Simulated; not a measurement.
# BCl+ (doublet): correlated methods under varied settings

What do other methods and options give for BCl+ (doublet) at this geometry, and how long do they take?

Computed with an electronic-structure code, Gaussian basis. Level: the settings change from run to run.

6 further runs of the same task are left out: 2 that didn't finish, 4 set aside as unsound or not needed.

## Step 1: The system

The geometry is a PBE0/def2-TZVP stationary point (not a proven minimum).

2 atoms, charge 1, spin multiplicity 2.

Atoms are counted from 1 here; the program's logs count them from 0.

Bond lengths: B1–Cl2 1.596 Å.

## Step 2: CASSCF(7,7)/6-31G

in.yaml

```yaml
crystal:
  periodic: [false, false, false]
  atoms:
    - {symbol: B, position_ang: [0.000000, 0.000000, 0.000000]}
    - {symbol: Cl, position_ang: [0.000000, 0.000000, 1.596400]}
basis:
  gaussian: {orbitals: 6-31G}
total_charge: 1
magnetization: {spin_polarized: false, initial_magnetization: 1}
correlation: {active_space: {window: {electrons: 7, orbitals: 7}}}
```

Started as:

```bash
dft run in.yaml --threads 1 --pin off --events-out ev --progress --plain --max-ram 2393MiB
```

The log of the run:

```text
Functional definition: HF
  name "HF"
  cite "Fock, Z. Phys. 61, 126 (1930) doi:10.1007/BF01340294"
  parent pbe
  exchange = exact_x
  correlation = 0
266 factors; integrals over basis functions are off by at most 1.6e-4 eV
mean field evaluation 1: about -13160.0120 eV, gradient 2.4e1 eV
mean field evaluation 2: about -13160.1008 eV, gradient 2.4e1 eV
mean field evaluation 4: about -13162.9045 eV, gradient 1.9e0 eV
mean field evaluation 8: about -13162.9736 eV, gradient 7.5e-2 eV
mean field -13162.97371032 eV, -483.7303616704 hartree, gradient 1.2e-6 eV, S^2 0.750000; 0 other end points of the search recorded, 0 dependent functions left out
reference -13162.97371032 eV, -483.7303616704 hartree; 11, 10 occupied and 11, 12 virtual orbitals, 266 factors
state -13164.72769080 eV, -483.7948192640 hartree
Total energy: -13164.72769080 eV, -483.7948192640 hartree
```

Run time: 1.4 s. Hardware: 1 thread of Arm Neoverse V2, shared host.

From the report: 1,225 determinants; active occupations 1.97, 1.96, 1.96, 1.00, 0.04, 0.04, 0.02.

## Step 3: BCCD(T) on ROHF/6-31G

in.yaml, as its differences from that of step 2:

```diff
@@ -9,2 +9,4 @@
 magnetization: {spin_polarized: false, initial_magnetization: 1}
-correlation: {active_space: {window: {electrons: 7, orbitals: 7}}}
+correlation: {method: bccd_t, electrons: outside_noble_gas, diis_vectors: 2}
+scf: {lower_state_search: full}
+output: {forces: true}
```

Same command.

The log of the run:

```text
Functional definition: HF
  name "HF"
  cite "Fock, Z. Phys. 61, 126 (1930) doi:10.1007/BF01340294"
  parent pbe
  exchange = exact_x
  correlation = 0
266 factors; integrals over basis functions are off by at most 1.6e-4 eV
mean field evaluation 1: about -13160.0120 eV, gradient 2.4e1 eV
mean field evaluation 2: about -13160.1008 eV, gradient 2.4e1 eV
mean field evaluation 4: about -13162.9045 eV, gradient 1.9e0 eV
mean field evaluation 8: about -13162.9736 eV, gradient 7.5e-2 eV
mean field evaluation 16: about -13161.6538 eV, gradient 1.7e1 eV
mean field evaluation 32: about -13162.7936 eV, gradient 1.9e0 eV
mean field evaluation 64: about -13162.9686 eV, gradient 9.2e-1 eV
mean field evaluation 96: about -13162.9737 eV, gradient 4.1e-5 eV
mean field evaluation 128: about -13158.2228 eV, gradient 1.6e0 eV
mean field -13162.97371032 eV, -483.7303616704 hartree, gradient 1.2e-6 eV, S^2 0.750000; 6 other end points of the search recorded, 0 dependent functions left out
6 core orbitals not correlated: weight in the atoms' cores, before any rotation towards them, 1.000 or more for the frozen orbitals, at most 0.000 for the correlated occupied ones
reference -13162.97371032 eV, -483.7303616704 hartree; 5, 4 occupied and 11, 12 virtual orbitals, 266 factors
second order -2.07625544 eV of doubles, -0.02013862 eV of singles
cycle   1  -2.17142588 eV  change   -7.4e-2 eV  update   9.8e-2
cycle   2  -2.34117172 eV  change   -1.7e-1 eV  update   3.6e-2
cycle   3  -2.38548830 eV  change   -4.4e-2 eV  update   2.4e-2
cycle   4  -2.38297176 eV  change    2.5e-3 eV  update   5.1e-3
cycle   5  -2.38241824 eV  change    5.5e-4 eV  update   2.4e-3
cycle   6  -2.38285752 eV  change   -4.4e-4 eV  update   9.7e-4
cycle   7  -2.38293030 eV  change   -7.3e-5 eV  update   4.4e-4
cycle   8  -2.38317704 eV  change   -2.5e-4 eV  update   2.7e-4
cycle   9  -2.38320081 eV  change   -2.4e-5 eV  update   1.4e-4
cycle  10  -2.38329195 eV  change   -9.1e-5 eV  update   8.3e-5
cycle  11  -2.38324729 eV  change    4.5e-5 eV  update   4.2e-5
cycle  12  -2.38327473 eV  change   -2.7e-5 eV  update   2.5e-5
cycle  13  -2.38325709 eV  change    1.8e-5 eV  update   1.6e-5
cycle  14  -2.38325853 eV  change   -1.4e-6 eV  update   9.8e-6
cycle  15  -2.38324917 eV  change    9.4e-6 eV  update   6.7e-6
cycle  16  -2.38325313 eV  change   -4.0e-6 eV  update   3.5e-6
cycle  17  -2.38325071 eV  change    2.4e-6 eV  update   2.2e-6
perturbative correction -0.18251685 eV, -0.0067073704 hartree
the calculation of the forces begins
Total energy: -13165.53947788 eV, -483.8246518888 hartree
Atom 0 at     0.000000     0.000000     0.000000 Å, force    -0.000000     0.000000    -2.878890 eV/Å
Atom 1 at     0.000000     0.000000     1.596400 Å, force     0.000000     0.000000     2.878890 eV/Å
Dipole moment:    -0.000000    -0.000000    -0.641092 e Å
```

Wall time 0.6 s (1 thread of Arm Neoverse V2, shared host).

From the report: correlation -2.5658 eV; largest double amplitude 0.05.

## Step 4: CASSCF(1,7)/6-31G

in.yaml, as its differences from that of step 3:

```diff
@@ -9,3 +9,3 @@
 magnetization: {spin_polarized: false, initial_magnetization: 1}
-correlation: {method: bccd_t, electrons: outside_noble_gas, diis_vectors: 2}
+correlation: {active_space: {window: {electrons: 1, orbitals: 7}, states: [{multiplicity: 2, weights: [1, 1, 1, 0.5]}]}}
 scf: {lower_state_search: full}
```

Same command.

The log of the run:

```text
Functional definition: HF
  name "HF"
  cite "Fock, Z. Phys. 61, 126 (1930) doi:10.1007/BF01340294"
  parent pbe
  exchange = exact_x
  correlation = 0
438 factors; integrals over basis functions are off by at most 6.3e-8 eV
mean field evaluation 1: about -13160.0120 eV, gradient 2.4e1 eV
mean field evaluation 2: about -13160.1009 eV, gradient 2.4e1 eV
mean field evaluation 4: about -13162.9049 eV, gradient 1.9e0 eV
mean field evaluation 8: about -13162.9738 eV, gradient 7.5e-2 eV
mean field evaluation 16: about -13112.4413 eV, gradient 1.5e2 eV
mean field evaluation 32: about -13162.9739 eV, gradient 2.1e-2 eV
mean field evaluation 64: about -13162.9739 eV, gradient 3.0e-6 eV
mean field evaluation 96: about -13162.5476 eV, gradient 6.4e0 eV
mean field -13162.97388840 eV, -483.7303682147 hartree, gradient 1.2e-6 eV, S^2 0.750000; 6 other end points of the search recorded, 0 dependent functions left out
reference -13162.97388840 eV, -483.7303682147 hartree; 11, 10 occupied and 11, 12 virtual orbitals, 438 factors
state -13162.85858630 eV, -483.7261309405 hartree
state -13157.79819412 eV, -483.5401649579 hartree
state -13157.79819412 eV, -483.5401649579 hartree
state -13149.02333716 eV, -483.2176949124 hartree
the calculation of the forces begins
Total energy: -13157.99046946 eV, -483.5472309464 hartree
Atom 0 at     0.000000     0.000000     0.000000 Å, force     0.000000    -0.000000    -5.137885 eV/Å
Atom 1 at     0.000000     0.000000     1.596400 Å, force    -0.000000     0.000000     5.137885 eV/Å
Dipole moment:    -0.000000    -0.000000    -1.149274 e Å
```

Wall time 0.51 s (1 thread of Arm Neoverse V2, shared host).

From the report: 7 determinants; active occupations (of the averaged states) 0.29, 0.29, 0.29, 0.14, 0.00, 0.00, 0.00.

## Step 5: CCSDT(Q) on UHF/6-31G

in.yaml

```yaml
crystal:
  periodic: [false, false, false]
  atoms:
    - {symbol: B, position_ang: [0.000000, 0.000000, 0.000000]}
    - {symbol: Cl, position_ang: [0.000000, 0.000000, 1.596400]}
basis:
  gaussian: {orbitals: 6-31G, point_charges: [{charge: -1.00, position_ang: [4.818, 0.745, 0.309]}]}
total_charge: 1
magnetization: {spin_polarized: true, initial_magnetization: 1}
correlation: {method: ccsdt_q, electrons: outside_noble_gas, diis_vectors: 12}
scf: {lower_state_search: light}
output: {forces: true}
```

Launched as before.

The log of the run:

```text
Functional definition: HF
  name "HF"
  cite "Fock, Z. Phys. 61, 126 (1930) doi:10.1007/BF01340294"
  parent pbe
  exchange = exact_x
  correlation = 0
438 factors; integrals over basis functions are off by at most 6.3e-8 eV
mean field evaluation 1: about -13162.8998 eV, gradient 1.8e1 eV
mean field evaluation 2: about -13162.9882 eV, gradient 1.8e1 eV
mean field evaluation 4: about -13165.8473 eV, gradient 2.2e0 eV
mean field evaluation 8: about -13165.9756 eV, gradient 1.4e-1 eV
mean field evaluation 16: about -13165.9763 eV, gradient 2.3e-6 eV
mean field evaluation 32: about -13161.2704 eV, gradient 3.1e-1 eV
mean field -13165.97633635 eV, -483.8407061416 hartree, gradient 2.3e-6 eV, S^2 0.766153; 0 other end points of the search recorded, 0 dependent functions left out
6 core orbitals not correlated: weight in the atoms' cores, before any rotation towards them, 1.000 or more for the frozen orbitals, at most 0.000 for the correlated occupied ones
reference -13165.97633635 eV, -483.8407061416 hartree; 5, 4 occupied and 11, 12 virtual orbitals, 438 factors
second order -2.06747159 eV of doubles, -0.00000000 eV of singles
cycle   1  -2.13685539 eV  change   -6.9e-2 eV  update   1.0e-1
cycle   2  -2.35235694 eV  change   -2.2e-1 eV  update   5.3e-2
cycle   3  -2.49889832 eV  change   -1.5e-1 eV  update   2.6e-2
cycle   4  -2.51544663 eV  change   -1.7e-2 eV  update   9.3e-3
cycle   5  -2.51548918 eV  change   -4.3e-5 eV  update   6.0e-3
cycle   6  -2.51945294 eV  change   -4.0e-3 eV  update   3.2e-3
cycle   7  -2.52430294 eV  change   -4.8e-3 eV  update   1.7e-3
cycle   8  -2.52432645 eV  change   -2.4e-5 eV  update   6.4e-4
cycle   9  -2.52413203 eV  change    1.9e-4 eV  update   2.6e-4
cycle  10  -2.52425772 eV  change   -1.3e-4 eV  update   1.2e-4
cycle  11  -2.52421337 eV  change    4.4e-5 eV  update   4.4e-5
cycle  12  -2.52419672 eV  change    1.7e-5 eV  update   1.6e-5
cycle  13  -2.52420407 eV  change   -7.4e-6 eV  update   6.4e-6
cycle  14  -2.52420342 eV  change    6.5e-7 eV  update   2.6e-6
cycle  15  -2.52420312 eV  change    3.0e-7 eV  update   9.3e-7
perturbative correction 0.00543711 eV, 0.0001998099 hartree
the calculation of the forces begins
Total energy: -13168.49510236 eV, -483.9332690853 hartree
Atom 0 at     0.000000     0.000000     0.000000 Å, force     0.406056     0.062788    -2.917520 eV/Å
Atom 1 at     0.000000     0.000000     1.596400 Å, force     0.186819     0.028888     2.893643 eV/Å
Dipole moment:     0.058693     0.009076    -0.654376 e Å
```

Wall time 7 s (1 thread of Arm Neoverse V2, shared host).

From the report: ⟨S²⟩ of the determinant 0.766 (pure doublet: 0.75); correlation -2.5188 eV; T1 0.027; largest double amplitude 0.07.

## Step 6: CCSDT/cc-pVDZ

in.yaml

```yaml
crystal:
  periodic: [false, false, false]
  atoms:
    - {symbol: B, position_ang: [0.000000, 0.000000, 0.000000]}
    - {symbol: Cl, position_ang: [0.000000, 0.000000, 1.596400]}
basis:
  gaussian: {orbitals: cc-pVDZ}
total_charge: 1
magnetization: {spin_polarized: false, initial_magnetization: 1}
hamiltonian: {xc: {name: PBE}}
correlation: {method: ccsdt, electrons: all}
```

Launched as before.

The log of the run:

```text
Functional definition: PBE
  name "PBE"
  cite "Perdew, Burke & Ernzerhof, Phys. Rev. Lett. 77, 3865 (1996) doi:10.1103/PhysRevLett.77.3865"
  parent pbe
  parameter kappa = 0.804
  parameter beta = 0.06672455060314922
  exchange = pbe_x(kappa = kappa, mu = beta*pi^2/3)
  correlation = pbe_c(beta = beta)
585 factors; integrals over basis functions are off by at most 2.2e-7 eV
mean field evaluation 1: about -13178.0569 eV, gradient 3.2e1 eV
mean field evaluation 2: about -13178.0541 eV, gradient 3.2e1 eV
mean field evaluation 4: about -13179.9973 eV, gradient 1.7e1 eV
mean field evaluation 8: about -13181.1260 eV, gradient 4.4e-2 eV
mean field evaluation 16: about -13174.8481 eV, gradient 1.7e1 eV
mean field -13181.12598272 eV, -484.3974453769 hartree, gradient 7.3e-6 eV, S^2 0.750000; 0 other end points of the search recorded, 0 dependent functions left out
mean field evaluation 32: about -13165.1836 eV, gradient 2.6e-3 eV
reference -13164.72951535 eV, -483.7948863150 hartree; 11, 10 occupied and 21, 22 virtual orbitals, 585 factors
second order -5.29369887 eV of doubles, -0.36199412 eV of singles
cycle   1  -5.55665717 eV  change    8.4e-2 eV  update   9.9e-2
cycle   2  -5.84866588 eV  change   -2.9e-1 eV  update   6.2e-2
cycle   3  -6.04191899 eV  change   -1.9e-1 eV  update   1.8e-2
cycle   4  -6.02378693 eV  change    1.8e-2 eV  update   8.1e-3
cycle   5  -6.01902093 eV  change    4.8e-3 eV  update   4.5e-3
cycle   6  -6.02326553 eV  change   -4.2e-3 eV  update   2.2e-3
cycle   7  -6.02526453 eV  change   -2.0e-3 eV  update   1.3e-3
cycle   8  -6.02495076 eV  change    3.1e-4 eV  update   6.1e-4
cycle   9  -6.02493283 eV  change    1.8e-5 eV  update   3.0e-4
cycle  10  -6.02491763 eV  change    1.5e-5 eV  update   1.0e-4
cycle  11  -6.02502967 eV  change   -1.1e-4 eV  update   4.4e-5
cycle  12  -6.02508641 eV  change   -5.7e-5 eV  update   1.6e-5
cycle  13  -6.02508344 eV  change    3.0e-6 eV  update   6.2e-6
cycle  14  -6.02508613 eV  change   -2.7e-6 eV  update   2.2e-6
cycle  15  -6.02508564 eV  change    4.9e-7 eV  update   1.0e-6
Total energy: -13170.75460099 eV, -484.0163041282 hartree
```

It took 13 s on 1 thread of Arm Neoverse V2, shared host; peak memory 0.31 GiB.

From the report: correlation -6.0251 eV; T1 0.012; largest double amplitude 0.06. The orbitals are Kohn-Sham ones, so correlation energy and T1 don't compare with those on Hartree-Fock orbitals.

## Step 7: The runs in one table

Where basis and cores are those of an earlier FCI/6-31G run (-13165.5538 eV), and the state is the same kind, the miss against it is given.

```tsv
level	correlated	functions	energy (eV)	from FCI (meV)	time
CASSCF(7,7)/6-31G		22	-13164.7277	826.2	1.4 s
BCCD(T) on ROHF/6-31G	outside noble gas	22	-13165.5395	14.4	0.6 s
CASSCF(1,7)/6-31G (mean of several states)		22	-13157.9905		0.51 s
CCSDT(Q) on UHF/6-31G (beside a point charge)	outside noble gas	22	-13168.4951		7 s
CCSDT/cc-pVDZ (on PBE orbitals)	all	32	-13170.7546		13 s
```

## Step 8: Outcome

```
quantity                                               value
    runs                                                   5
quickest  CASSCF(1,7)/6-31G (mean of several states), 0.51 s
 slowest               CCSDT/cc-pVDZ (on PBE orbitals), 13 s
```

Total energies in different bases, with other cores or another treatment of relativity can't be set against each other. CCSDT/cc-pVDZ (on PBE orbitals) took 25 times as long as CASSCF(1,7)/6-31G (mean of several states); the jobs differ in more than the method. Hartree-Fock, CASSCF and CASCI lack dynamic correlation by design.
